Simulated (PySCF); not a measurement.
**cyclopentanol (C5H10O): NMR shifts**

What NMR shifts should cyclopentanol (C5H10O) (`OC1CCCC1`) show?

Programs: PySCF 2.14.0, with density-fitted response routines of our own. Each step states its level of theory. These are calculated values for one molecule in the gas phase, unless marked as measured. Atoms count from 0, in the outputs and in this text.

**1. The starting structure**

16 atoms, charge 0, multiplicity 1; geometry from: GFN2-xTB.

Bonds of the start (Å): O0–C1 1.41, C1–C2 1.54, C2–C3 1.53, C3–C4 1.53, C4–C5 1.53, C5–C1 1.54, O0–H6 0.96, C1–H7 1.10, C2–H8 1.09, C2–H9 1.09, C3–H10 1.09, C3–H11 1.09, C4–H12 1.09, C4–H13 1.09, C5–H14 1.09, C5–H15 1.09.

**2. Nuclear shieldings: PBE0/pcSseg-1**

The job: settings as JSON, then the geometry in Å.

```
{"job": {"kind": "nmr", "xc": "PBE0", "basis": "pcSseg-1"}, "charge": 0, "multiplicity": 1}
O      1.846449     0.923307    -0.622686
C      0.952412     0.467105     0.372173
C      0.601560    -1.026258     0.219722
C     -0.710064    -1.033658    -0.560652
C     -1.459883     0.152261     0.037489
C     -0.376742     1.222635     0.186017
H      2.671972     0.432369    -0.553529
H      1.390908     0.659939     1.363228
H      1.395849    -1.574038    -0.288194
H      0.450465    -1.469057     1.205306
H     -1.251988    -1.973122    -0.461542
H     -0.511821    -0.850935    -1.617229
H     -2.285988     0.487450    -0.586953
H     -1.857743    -0.120088     1.016759
H     -0.576640     1.905676     1.009138
H     -0.286343     1.805358    -0.730458
```

With the program's defaults for keys left out, this is: GIAO PBE0/pcSseg-1 NMR shielding, non-relativistic, gas phase.

Command:

```console
$ OMP_NUM_THREADS=1 python probes_run.py task.json out
```

One launch serves the whole session: the jobs run in the order shown.

What will the session give for the following? 13C shifts against TMS (PBE0/pcSseg-1, means over atoms taken as alike); 1H shifts against TMS (PBE0/pcSseg-1, means over atoms taken as alike); 17O shifts against H2O (PBE0/pcSseg-1). Wanted: 13C shifts against TMS; 1H shifts against TMS; 17O shifts against H2O.

**Answer**, as computed:

| quantity | value |
| --- | --- |
| 13C shifts against TMS (PBE0/pcSseg-1, means over atoms taken as alike) | 77.0, 40.9, 29.6 ppm |
| 1H shifts against TMS (PBE0/pcSseg-1, means over atoms taken as alike) | 4.60, 1.91, 1.84, 1.58, 1.43, 0.19 ppm |
| 17O shifts against H2O (PBE0/pcSseg-1) | 71.4 ppm |
| measured, and computed on the same scale | C1 δ 73.7, 77.0; C2 δ 35.4, 40.9; C3 δ 23.4, 29.6 ppm |

H7 (hydrogen on an sp3 CH bonded to O) lies farthest downfield among hydrogen, at 4.60 ppm; its carbon carries O, hence the downfield position. At PBE0/pcSseg-1: The widest tensor belongs to O0: span 148 ppm, with a paramagnetic part of -123 ppm. Against the measured 13C shifts the unscaled results are off by 5.0 ppm on average (signed mean +5.0, 3 signals). Vibration, temperature and solvent are missing from the calculation, and it holds one conformer, so part of the miss against the measured shifts is not the functional's.

**Sources of the measured values.**

Pretsch, Buehlmann, Badertscher, Structure Determination of Organic Compounds, 4th ed. (2009) reports, for a solution: 13C shift of C1 against TMS 73.7 ppm; 13C shift of C2, C5 against TMS 35.4 ppm; 13C shift of C3, C4 against TMS 23.4 ppm.

Time and hardware: the PBE0/pcSseg-1 NMR shielding run behind this (16 atoms in its input) took 18 s (wall time) on one thread of Intel Xeon at 2.3 GHz, with a peak memory of 0.83 GiB. The host was shared, so the time is rough.
